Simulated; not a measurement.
# BH₂− (singlet): the correlation ladder at scale of all distances = 1.000, 6-31++G**, part 2 of 2

Gaussian basis; 6-31++G**, core rule «outside noble gas», up to 1 orbitals frozen. The steps go on from the part before.

## Step 12: CASSCF and MRCISD+Q, 6 electrons in 6 orbitals

Contents of in.yaml:

```yaml
crystal:
  periodic: [false, false, false]
  atoms:
    - {symbol: B, position_ang: [0.000000, -0.123368, 0.000000]}
    - {symbol: H, position_ang: [0.000000, 0.661614, -0.969076]}
    - {symbol: H, position_ang: [0.000000, 0.661614, 0.969076]}
basis:
  gaussian: {orbitals: "6-31++G**"}
total_charge: -1
correlation: {method: fic_mrcisd_q, electrons: outside_noble_gas, active_space: {window: {electrons: 6, orbitals: 6}, shells: [{species: B, l: s, shell: 2}, {species: B, l: p, shell: 2}, {species: H, l: s, shell: 1}]}}
```

Command:

```console
dft run in.yaml --threads 1 --pin off --events-out ev --progress --plain --max-ram 2393MiB
```

What it wrote, shortened:

```text
Functional definition: HF
  name "HF"
  cite "Fock, Z. Phys. 61, 126 (1930) doi:10.1007/BF01340294"
  parent pbe
[...]
501 factors; integrals over basis functions are off by at most 2.0e-7 eV
[...]
mean field -699.67466987 eV, -25.7125698611 hartree, gradient 3.1e-6 eV, S^2 0.000000; 3 other end points of the search recorded, 0 dependent functions left out; unrestricted orbitals would lower it
reference -699.67466987 eV, -25.7125698611 hartree; 4, 4 occupied and 27, 27 virtual orbitals, 501 factors
state -700.80259781 eV, -25.7540204484 hartree
contracted CI cycle   1: correlation 0.00000000 eV, 0.0000000000 hartree, residual 1.16e1 eV
contracted CI cycle   2: correlation -1.89771258 eV, -0.0697396511 hartree, residual 2.98e0 eV
contracted CI cycle   3: correlation -2.04586368 eV, -0.0751841033 hartree, residual 8.79e-1 eV
contracted CI cycle   4: correlation -2.06521377 eV, -0.0758952064 hartree, residual 4.12e-1 eV
contracted CI cycle   5: correlation -2.06877473 eV, -0.0760260691 hartree, residual 1.68e-1 eV
contracted CI cycle   6: correlation -2.06935042 eV, -0.0760472251 hartree, residual 6.17e-2 eV
contracted CI cycle   7: correlation -2.06942476 eV, -0.0760499572 hartree, residual 2.30e-2 eV
contracted CI cycle   8: correlation -2.06943454 eV, -0.0760503166 hartree, residual 7.51e-3 eV
contracted CI cycle   9: correlation -2.06943562 eV, -0.0760503565 hartree, residual 2.91e-3 eV
contracted CI cycle  10: correlation -2.06943580 eV, -0.0760503631 hartree, residual 1.27e-3 eV
contracted CI cycle  11: correlation -2.06943584 eV, -0.0760503643 hartree, residual 5.42e-4 eV
state -700.80259781 eV, -25.7540204484 hartree; corrected -702.98336914 eV, -25.8341623167 hartree
Total energy: -702.98336914 eV, -25.8341623167 hartree
Checks for a lower state left out: starts, orbital_swaps
```

Wall time 0.69 s (1 thread of Arm Neoverse V1, shared host).

From the report: 104 determinants; active occupations 1.98, 1.98, 1.93, 0.07, 0.02, 0.02.

## Step 13: CASSCF and NEVPT4(SD), 6 electrons in 6 orbitals

Contents of in.yaml:

```yaml
crystal:
  periodic: [false, false, false]
  atoms:
    - {symbol: B, position_ang: [0.000000, -0.123368, 0.000000]}
    - {symbol: H, position_ang: [0.000000, 0.661614, -0.969076]}
    - {symbol: H, position_ang: [0.000000, 0.661614, 0.969076]}
basis:
  gaussian: {orbitals: "6-31++G**"}
total_charge: -1
correlation: {method: fic_nevpt4_sd, electrons: outside_noble_gas, active_space: {window: {electrons: 6, orbitals: 6}, shells: [{species: B, l: s, shell: 2}, {species: B, l: p, shell: 2}, {species: H, l: s, shell: 1}]}}
```

The command is unchanged.

What it wrote:

```text
Functional definition: HF
  name "HF"
  cite "Fock, Z. Phys. 61, 126 (1930) doi:10.1007/BF01340294"
  parent pbe
  exchange = exact_x
  correlation = 0
501 factors; integrals over basis functions are off by at most 2.0e-7 eV
mean field evaluation 1: about -698.6856 eV, gradient 1.2e1 eV
mean field evaluation 2: about -698.6842 eV, gradient 1.2e1 eV
mean field evaluation 4: about -699.6330 eV, gradient 1.5e0 eV
mean field evaluation 8: about -699.6747 eV, gradient 2.8e-3 eV
mean field evaluation 16: about -696.4599 eV, gradient 1.7e-1 eV
mean field evaluation 32: about -696.4580 eV, gradient 1.3e-3 eV
mean field -699.67466987 eV, -25.7125698611 hartree, gradient 3.1e-6 eV, S^2 0.000000; 3 other end points of the search recorded, 0 dependent functions left out; unrestricted orbitals would lower it
reference -699.67466987 eV, -25.7125698611 hartree; 4, 4 occupied and 27, 27 virtual orbitals, 501 factors
state -700.80259781 eV, -25.7540204484 hartree
state -700.80259781 eV, -25.7540204484 hartree; corrected -702.84303881 eV, -25.8290052723 hartree
Total energy: -702.84303881 eV, -25.8290052723 hartree
Checks for a lower state left out: starts, orbital_swaps
```

Run time: 0.63 s. Hardware: 1 thread of Arm Neoverse V1, shared host.

From the report: 104 determinants; active occupations 1.98, 1.98, 1.93, 0.07, 0.02, 0.02.

## Step 14: CASSCF and NEVPT2, 6 electrons in 6 orbitals

Contents of in.yaml:

```yaml
crystal:
  periodic: [false, false, false]
  atoms:
    - {symbol: B, position_ang: [0.000000, -0.123368, 0.000000]}
    - {symbol: H, position_ang: [0.000000, 0.661614, -0.969076]}
    - {symbol: H, position_ang: [0.000000, 0.661614, 0.969076]}
basis:
  gaussian: {orbitals: "6-31++G**"}
total_charge: -1
correlation: {method: sc_nevpt2, electrons: outside_noble_gas, active_space: {window: {electrons: 6, orbitals: 6}, shells: [{species: B, l: s, shell: 2}, {species: B, l: p, shell: 2}, {species: H, l: s, shell: 1}]}}
```

The command is unchanged.

What it wrote:

```text
Functional definition: HF
  name "HF"
  cite "Fock, Z. Phys. 61, 126 (1930) doi:10.1007/BF01340294"
  parent pbe
  exchange = exact_x
  correlation = 0
501 factors; integrals over basis functions are off by at most 2.0e-7 eV
mean field evaluation 1: about -698.6856 eV, gradient 1.2e1 eV
mean field evaluation 2: about -698.6842 eV, gradient 1.2e1 eV
mean field evaluation 4: about -699.6330 eV, gradient 1.5e0 eV
mean field evaluation 8: about -699.6747 eV, gradient 2.8e-3 eV
mean field evaluation 16: about -696.4599 eV, gradient 1.7e-1 eV
mean field evaluation 32: about -696.4580 eV, gradient 1.3e-3 eV
mean field -699.67466987 eV, -25.7125698611 hartree, gradient 3.1e-6 eV, S^2 0.000000; 3 other end points of the search recorded, 0 dependent functions left out; unrestricted orbitals would lower it
reference -699.67466987 eV, -25.7125698611 hartree; 4, 4 occupied and 27, 27 virtual orbitals, 501 factors
state -700.80259781 eV, -25.7540204484 hartree
state -700.80259781 eV, -25.7540204484 hartree; corrected -702.31780447 eV, -25.8097032661 hartree
Total energy: -702.31780447 eV, -25.8097032661 hartree
Checks for a lower state left out: starts, orbital_swaps
```

Wall time 0.3 s (1 thread of Arm Neoverse V1, shared host).

From the report: 104 determinants; active occupations 1.98, 1.98, 1.93, 0.07, 0.02, 0.02.

## Step 15: Full CI

Contents of in.yaml:

```yaml
crystal:
  periodic: [false, false, false]
  atoms:
    - {symbol: B, position_ang: [0.000000, -0.123368, 0.000000]}
    - {symbol: H, position_ang: [0.000000, 0.661614, -0.969076]}
    - {symbol: H, position_ang: [0.000000, 0.661614, 0.969076]}
basis:
  gaussian: {orbitals: "6-31++G**"}
total_charge: -1
correlation: {method: fci, electrons: outside_noble_gas}
```

Launched as before.

What it wrote, shortened:

```text
Functional definition: HF
  name "HF"
  cite "Fock, Z. Phys. 61, 126 (1930) doi:10.1007/BF01340294"
  parent pbe
[...]
501 factors; integrals over basis functions are off by at most 2.0e-7 eV
[...]
mean field -699.67466987 eV, -25.7125698611 hartree, gradient 3.1e-6 eV, S^2 0.000000; 3 other end points of the search recorded, 0 dependent functions left out; unrestricted orbitals would lower it
determinant -699.67466987 eV, -25.7125698611 hartree, with singles and doubles -702.89116749 eV, -25.8307739684 hartree
determinant -696.45799232 eV, -25.5943591417 hartree, with singles and doubles -699.73861613 eV, -25.7149198428 hartree
1 core orbitals not correlated: weight in the atoms' cores, before any rotation towards them, 1.000 or more for the frozen orbitals, at most 0.000 for the correlated occupied ones
reference -699.67466987 eV, -25.7125698611 hartree; 3, 3 occupied and 27, 27 virtual orbitals, 501 factors
state -702.98557801 eV, -25.8342434910 hartree
Total energy: -702.98557801 eV, -25.8342434910 hartree
```

Wall time 20 s (1 thread of Arm Neoverse V1, shared host); peak memory 0.44 GiB.

From the report: 4,171,528 determinants, symmetry A1.

## Step 16: Natural occupations

Natural occupations of the FCI state about the gap (report; correlated orbitals 1 to 10): 1.963, 1.954, 1.868, 0.063, 0.057, 0.029, 0.021, 0.013, 0.009, 0.004. The count of effectively unpaired electrons, Σ n²(2 − n)², is 0.11; a single determinant of this spin has 0.

## Step 17: All levels against the top one

The yardstick is full CI for this spin, exact in this basis with these frozen cores. Rows without a time come out of other runs: HF, MP2 and CCSD of CCSD(T), CCSDT of CCSDT(Q), CASSCF and MRCISD of the multireference runs.

Differences are taken before rounding.

```csv
method,energy from the lowest RHF (meV),from FCI (meV),time
RHF,0.0,+3310.9,
UHF,-228.0,+3082.9,
RMP2,-2581.7,+729.2,
UMP2,-2589.5,+721.5,
CISD,-3057.5,+253.4,0.6 s
RCCSD,-3197.2,+113.7,
UCCSD,-3192.1,+118.8,
RCCSD(T),-3287.0,+24.0,0.27 s
UCCSD(T),-3272.8,+38.1,2 s
BCCD(T),-3287.0,+23.9,0.33 s
RCCSDT,-3306.7,+4.2,
UCCSDT,-3305.8,+5.1,
RCCSDT(Q),-3310.3,+0.7,0.93 s
UCCSDT(Q),-3310.8,+0.2,8.5 s
RCCSDTQ,-3310.9,+0.1,16 s
CASSCF pair,-497.3,+2813.6,
NEVPT2 pair,-2633.2,+677.7,0.36 s
CASSCF valence,-1127.9,+2183.0,
NEVPT2 valence,-2643.1,+667.8,0.3 s
NEVPT4(SD) valence,-3168.4,+142.5,0.63 s
MRCISD valence,-3197.4,+113.5,
MRCISD+Q valence,-3308.7,+2.2,0.69 s
FCI,-3310.9,0,20 s
```

Among the levels timed on like hardware and quicker than the yardstick, those that no quicker one beats, quickest first: RCCSD(T) (0.27 s, +24.0 meV); BCCD(T) (0.33 s, +23.9 meV); MRCISD+Q valence (0.69 s, +2.2 meV); RCCSDT(Q) (0.93 s, +0.7 meV); UCCSDT(Q) (8.5 s, +0.2 meV); RCCSDTQ (16 s, +0.1 meV). Runs this short are mostly start-up, so their order is noise.

Not comparable, so not listed: CASSCF and MRCISD+Q, 2 electrons in 2 orbitals (they don't share determinant, frozen orbitals or solution with the rows shown, or repeat one).

## Step 18: Summary of results

This closing draws on all 2 parts.

```
                         quantity                                                                                         value
         FCI below the RHF energy                                                                                    -3.3109 eV
                    RMP2 from FCI                                                                                    +729.2 meV
                    UMP2 from FCI                                                                                    +721.5 meV
                   RCCSD from FCI                                                                                    +113.7 meV
                RCCSD(T) from FCI                                                                                     +24.0 meV
                UCCSD(T) from FCI                                                                                     +38.1 meV
               RCCSDT(Q) from FCI                                                                                      +0.7 meV
               UCCSDT(Q) from FCI                                                                                      +0.2 meV
             NEVPT2 pair from FCI                                                                                    +677.7 meV
          NEVPT2 valence from FCI                                                                                    +667.8 meV
      NEVPT4(SD) valence from FCI                                                                                    +142.5 meV
levels within 1 kcal/mol (43 meV)  RCCSD(T), UCCSD(T), BCCD(T), RCCSDT, UCCSDT, RCCSDT(Q), UCCSDT(Q), RCCSDTQ, MRCISD+Q valence
                    T1 diagnostic                                                                                         0.013
   effectively unpaired electrons                                                                                          0.11
```

RCCSD(T) lands +24.0 meV from the yardstick (0.7 % of the correlation energy). One determinant dominates. Of the multireference levels listed MRCISD+Q valence comes nearest in total energy (+2.2 meV), which doesn't show that its space is the better one. These misses are within one basis, not against nature.
